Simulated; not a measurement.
# Al2S+ (doublet): correlated methods under varied settings, part 2 of 2

Gaussian basis; the settings change from run to run. The steps go on from the part before.

**8. CCSD on UHF/cc-pVDZ**

in.yaml reads:

```yaml
crystal:
  periodic: [false, false, false]
  atoms:
    - {symbol: Al, position_ang: [0.000000, 0.000000, 2.184700]}
    - {symbol: S, position_ang: [0.000000, 0.000000, -0.009600]}
    - {symbol: Al, position_ang: [0.000000, 0.000000, -2.175100]}
basis:
  gaussian: {orbitals: cc-pVDZ}
total_charge: 1
magnetization: {spin_polarized: true, initial_magnetization: 1}
correlation: {method: ccsd, electrons: outside_noble_gas}
accuracy: high
scf: {lower_state_search: off}
```

The run is started by

```console
dft run in.yaml --threads 1 --pin off --events-out ev --progress --plain --max-ram 2393MiB
```

Log:

```text
Functional definition: HF
  name "HF"
  cite "Fock, Z. Phys. 61, 126 (1930) doi:10.1007/BF01340294"
  parent pbe
  exchange = exact_x
  correlation = 0
these checks for a lower state are left out or cut short: stability, starts, cluster_reference, orbital_swaps, neighbouring_geometries, increment
1074 factors; integrals over basis functions are off by at most 3.8e-9 eV
mean field evaluation 1: about -23973.8933 eV, gradient 2.2e1 eV
mean field evaluation 2: about -23973.9039 eV, gradient 2.2e1 eV
mean field evaluation 4: about -23977.5519 eV, gradient 1.7e0 eV
mean field evaluation 8: about -23977.6590 eV, gradient 1.4e-1 eV
mean field evaluation 16: about -23977.6600 eV, gradient 2.9e-8 eV
mean field -23977.65996762 eV, -881.1627511684 hartree, gradient 2.9e-8 eV, S^2 0.819797; 0 other end points of the search recorded, 0 dependent functions left out
15 core orbitals not correlated: weight in the atoms' cores, before any rotation towards them, 1.000 or more for the frozen orbitals, at most 0.000 for the correlated occupied ones
reference -23977.65996762 eV, -881.1627511684 hartree; 6, 5 occupied and 33, 34 virtual orbitals, 1074 factors
second order -5.50146077 eV of doubles, -0.00000000 eV of singles
cycle   1  -5.90793780 eV  change   -4.1e-1 eV  update   9.9e-2
cycle   2  -6.16619237 eV  change   -2.6e-1 eV  update   4.2e-2
cycle   3  -6.25479974 eV  change   -8.9e-2 eV  update   2.6e-2
cycle   4  -6.25597918 eV  change   -1.2e-3 eV  update   1.0e-2
cycle   5  -6.25881955 eV  change   -2.8e-3 eV  update   6.5e-3
cycle   6  -6.26089900 eV  change   -2.1e-3 eV  update   4.1e-3
cycle   7  -6.26134584 eV  change   -4.5e-4 eV  update   2.2e-3
cycle   8  -6.26193983 eV  change   -5.9e-4 eV  update   7.5e-4
cycle   9  -6.26196282 eV  change   -2.3e-5 eV  update   2.2e-4
cycle  10  -6.26185818 eV  change    1.0e-4 eV  update   7.3e-5
cycle  11  -6.26188676 eV  change   -2.9e-5 eV  update   3.1e-5
cycle  12  -6.26187606 eV  change    1.1e-5 eV  update   1.3e-5
cycle  13  -6.26188133 eV  change   -5.3e-6 eV  update   4.6e-6
cycle  14  -6.26188061 eV  change    7.2e-7 eV  update   1.7e-6
cycle  15  -6.26187937 eV  change    1.2e-6 eV  update   7.0e-7
cycle  16  -6.26187941 eV  change   -4.6e-8 eV  update   2.4e-7
cycle  17  -6.26187939 eV  change    1.9e-8 eV  update   1.2e-7
cycle  18  -6.26187942 eV  change   -3.3e-8 eV  update   5.2e-8
cycle  19  -6.26187943 eV  change   -4.5e-9 eV  update   3.1e-8
cycle  20  -6.26187912 eV  change    3.0e-7 eV  update   1.2e-7
cycle  21  -6.26187906 eV  change    6.7e-8 eV  update   3.9e-8
cycle  22  -6.26187903 eV  change    2.4e-8 eV  update   1.9e-8
cycle  23  -6.26187903 eV  change    5.6e-9 eV  update   7.6e-9
cycle  24  -6.26187903 eV  change   4.6e-11 eV  update   3.0e-9
cycle  25  -6.26187903 eV  change  -7.5e-10 eV  update   1.4e-9
cycle  26  -6.26187903 eV  change  -2.3e-11 eV  update  6.3e-10
Total energy: -23983.92184665 eV, -881.3928709783 hartree
Checks for a lower state left out: stability, starts, cluster_reference, orbital_swaps, neighbouring_geometries, increment
```

Run time: 2.5 s. Hardware: 1 thread of Arm Neoverse V1, shared host.

From the report: ⟨S²⟩ of the determinant 0.820 (pure doublet: 0.75); correlation -6.2619 eV; T1 0.034; largest double amplitude 0.08.

**9. NEVPT2(5,5)/cc-pVDZ**

Edit in.yaml of step 8 so:

```diff
@@ -9,5 +9,5 @@
 total_charge: 1
-magnetization: {spin_polarized: true, initial_magnetization: 1}
-correlation: {method: ccsd, electrons: outside_noble_gas}
-accuracy: high
+magnetization: {spin_polarized: false, initial_magnetization: 1}
+correlation: {method: sc_nevpt2, electrons: outside_noble_gas, active_space: {window: {electrons: 5, orbitals: 5}}}
 scf: {lower_state_search: off}
+output: {forces: true}
```

Launched as before.

Log:

```text
Functional definition: HF
  name "HF"
  cite "Fock, Z. Phys. 61, 126 (1930) doi:10.1007/BF01340294"
  parent pbe
  exchange = exact_x
  correlation = 0
these checks for a lower state are left out or cut short: stability, starts, cluster_reference, orbital_swaps, neighbouring_geometries, increment
556 factors; integrals over basis functions are off by at most 5.6e-4 eV
mean field evaluation 1: about -23973.9240 eV, gradient 2.9e1 eV
mean field evaluation 2: about -23973.9328 eV, gradient 2.9e1 eV
mean field evaluation 4: about -23977.3521 eV, gradient 1.2e0 eV
mean field evaluation 8: about -23977.3892 eV, gradient 4.4e-1 eV
mean field evaluation 16: about -23977.5130 eV, gradient 2.2e-4 eV
mean field -23977.51304363 eV, -881.1573518113 hartree, gradient 1.8e-6 eV, S^2 0.750000; 0 other end points of the search recorded, 0 dependent functions left out
reference -23977.51304363 eV, -881.1573518113 hartree; 21, 20 occupied and 33, 34 virtual orbitals, 556 factors
state -23978.16244079 eV, -881.1812167169 hartree
state -23978.16244079 eV, -881.1812167169 hartree; corrected -23982.97743800 eV, -881.3581646004 hartree
the calculation of the forces begins
Total energy: -23982.97743800 eV, -881.3581646004 hartree
Atom 0 at     0.000000     0.000000     2.184700 Å, force     0.000000     0.000000    -0.192567 eV/Å
Atom 1 at     0.000000     0.000000    -0.009600 Å, force    -0.000000    -0.000000     2.259250 eV/Å
Atom 2 at     0.000000     0.000000    -2.175100 Å, force     0.000000     0.000000    -2.066683 eV/Å
Dipole moment:     0.000000     0.000000     0.542519 e Å
Checks for a lower state left out: stability, starts, cluster_reference, orbital_swaps, neighbouring_geometries, increment
```

Wall time 2.3 s (1 thread of Arm Neoverse V1, shared host).

From the report: 24 determinants; active occupations 2.00, 1.89, 1.00, 0.06, 0.05.

**10. CASSCF(1,9)/cc-pVDZ**

Edit in.yaml of step 9 so:

```diff
@@ -10,4 +10,3 @@
 magnetization: {spin_polarized: false, initial_magnetization: 1}
-correlation: {method: sc_nevpt2, electrons: outside_noble_gas, active_space: {window: {electrons: 5, orbitals: 5}}}
-scf: {lower_state_search: off}
-output: {forces: true}
+correlation: {active_space: {window: {electrons: 1, orbitals: 9}, states: [{multiplicity: 2, weights: [0.5, 1, 1, 1]}], root: 3}}
+accuracy: high
```

Launched as before.

Log:

```text
Functional definition: HF
  name "HF"
  cite "Fock, Z. Phys. 61, 126 (1930) doi:10.1007/BF01340294"
  parent pbe
  exchange = exact_x
  correlation = 0
1074 factors; integrals over basis functions are off by at most 3.8e-9 eV
mean field evaluation 1: about -23973.9224 eV, gradient 2.9e1 eV
mean field evaluation 2: about -23973.9328 eV, gradient 2.9e1 eV
mean field evaluation 4: about -23977.3526 eV, gradient 1.2e0 eV
mean field evaluation 8: about -23977.3895 eV, gradient 4.4e-1 eV
mean field evaluation 16: about -23977.5131 eV, gradient 2.4e-4 eV
mean field evaluation 32: about -23976.2223 eV, gradient 1.3e-8 eV
mean field evaluation 64: about -23976.2223 eV, gradient 4.0e-6 eV
mean field -23977.51310580 eV, -881.1573540959 hartree, gradient 2.1e-8 eV, S^2 0.750000; 7 other end points of the search recorded, 0 dependent functions left out
reference -23977.51310580 eV, -881.1573540959 hartree; 21, 20 occupied and 33, 34 virtual orbitals, 1074 factors
state -23977.33043517 eV, -881.1506410744 hartree
state -23972.97669622 eV, -880.9906441187 hartree
state -23972.97583662 eV, -880.9906125292 hartree
state -23971.52909370 eV, -880.9374457074 hartree
the orbitals are reached from a further start. From the first start the search ends at -23973.04831856 eV, -880.9932761913 hartree
Total energy: -23971.52909370 eV, -880.9374457074 hartree
```

Run time: 16 s. Hardware: 1 thread of Arm Neoverse V1, shared host.

From the report: 9 determinants; active occupations (of the averaged states) 0.29, 0.29, 0.29, 0.14, 0.00, 0.00, 0.00, 0.00, 0.00.

**11. The runs in one table**

Where basis and cores are those of an earlier UCCSDT(Q)/cc-pVDZ run (-23984.2982 eV), and the records show the same count of frozen orbitals and kind of state, the miss against it is given; a blank cell means that this couldn't be shown. † marks a result that the program doubts.

```
                                             level         correlated  functions  energy (eV)  from UCCSDT(Q) (meV)    time
     NEVPT2(1,3)/cc-pVDZ (beside a point charge) †  outside noble gas         54  -23984.4609                         1.2 s
    CCSD(T) on UHF/cc-pVDZ (beside a point charge)            valence         54  -23981.2890                         7.5 s
                           BCCD(T) on ROHF/cc-pVDZ  outside noble gas         54  -23984.2278                  70.4   1.6 s
                                 HF (ROHF)/cc-pVDZ                            54  -23977.5130                6785.2  0.75 s
    CASSCF(1,10)/def2-SVP (mean of several states)                            54  -23967.5835                         8.5 s
 CCSDT(Q)/B on ROHF/STO-3G (beside a point charge)            valence         27  -23703.3753                         2.2 s
                               CCSD on UHF/cc-pVDZ  outside noble gas         54  -23983.9218                 376.4   2.5 s
                               NEVPT2(5,5)/cc-pVDZ  outside noble gas         54  -23982.9774                1320.8   2.3 s
CASSCF(1,9)/cc-pVDZ (excited root 3 of an average)                            54  -23971.5291                          16 s
```

**12. Outcome**

The summary covers parts 1 to 2.

| quantity | value |
| --- | --- |
| runs | 9 |
| quickest | HF (ROHF)/cc-pVDZ, 0.75 s |
| slowest | CASSCF(1,9)/cc-pVDZ (excited root 3 of an average), 16 s |

**Reading.** Total energies in different bases, with other cores or another treatment of relativity can't be set against each other. CASSCF(1,9)/cc-pVDZ (excited root 3 of an average) took 21 times as long as HF (ROHF)/cc-pVDZ; the jobs differ in more than the method. Among the correlated runs with a miss given, it spans +70 to +1321 meV. Hartree-Fock, CASSCF and CASCI lack dynamic correlation by design.
